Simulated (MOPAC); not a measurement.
# CCl3F (trichlorofluoromethane): PM7-HH

We compute a geometry optimisation of CCl3F (trichlorofluoromethane). 

The calculation is run with MOPAC 23.2.5.

3 further runs of the same task are left out: 1 that didn't finish, 2 set aside as unsound or not needed.

## (1) The molecule

CCl3F has 5 atoms, charge 0, and is taken as a singlet. As SMILES, `FC(Cl)(Cl)Cl`. All atoms were displaced at random from a relaxed shape. The run starts from this shape.

Bond lengths: F1–C2 1.345 Å, C2–Cl3 1.765 Å, C2–Cl4 1.780 Å, C2–Cl5 1.771 Å. Angles: F1–C2–Cl3 109.0°, F1–C2–Cl4 108.1°, F1–C2–Cl5 108.9°, Cl3–C2–Cl4 110.3°, Cl3–C2–Cl5 110.3°, Cl4–C2–Cl5 110.2°.

## (2) A structure relaxation at PM7-HH

Input file ccl3f.mop:

```
PRECISE SINGLET CYCLES=300 EF DISP GNORM=0.05 BONDS PM7-HH AUX(PRECISION=6) T=10M THREADS=1
CCl3F

F      0.920528 +1    -0.823748 +1     0.684129 +1
C      0.045560 +1    -0.030658 +1     0.040950 +1
Cl    -1.390763 +1     0.175486 +1     1.045932 +1
Cl    -0.384075 +1    -0.815509 +1    -1.498088 +1
Cl     0.810853 +1     1.537330 +1    -0.264269 +1
```

Command:

```sh
$ mopac ccl3f.mop
```

**Question.** What will come out? Wanted: total energy at the end; dipole moment; HOMO energy; LUMO energy; HOMO–LUMO gap; dispersion energy; heat of formation.

Computed results:

At PM7-HH:

```
               quantity           value
total energy at the end    -51.05139 Eh
          dipole moment          0.16 D
            HOMO energy       -12.05 eV
            LUMO energy        -1.51 eV
          HOMO–LUMO gap        10.54 eV
      dispersion energy    -0.68 kJ/mol
      heat of formation  -70.9 kcal/mol
```

**Reading.** At the final geometry: Bond lengths: F1–C2 1.328 Å, C2–Cl3 1.755 Å, C2–Cl4 1.755 Å, C2–Cl5 1.755 Å. Angles: F1–C2–Cl3 108.1°, F1–C2–Cl4 108.1°, F1–C2–Cl5 108.1°, Cl3–C2–Cl4 110.8°, Cl3–C2–Cl5 110.8°, Cl4–C2–Cl5 110.8°. The optimisation took 9 steps and changed the energy by -0.027 eV. Experiment gives 0.45 D for the dipole moment (NIST CCCBDB), so the computed value is 0.29 D (63 %) too low.

**Sources of the measured values.**

NIST CCCBDB quotes, for the gas: dipole moment 0.45 D.

Timing: the MOPAC run behind this (5 atoms in its input) needed 0.1 s of wall time on one thread of Arm Neoverse V2. The host was shared with other jobs.
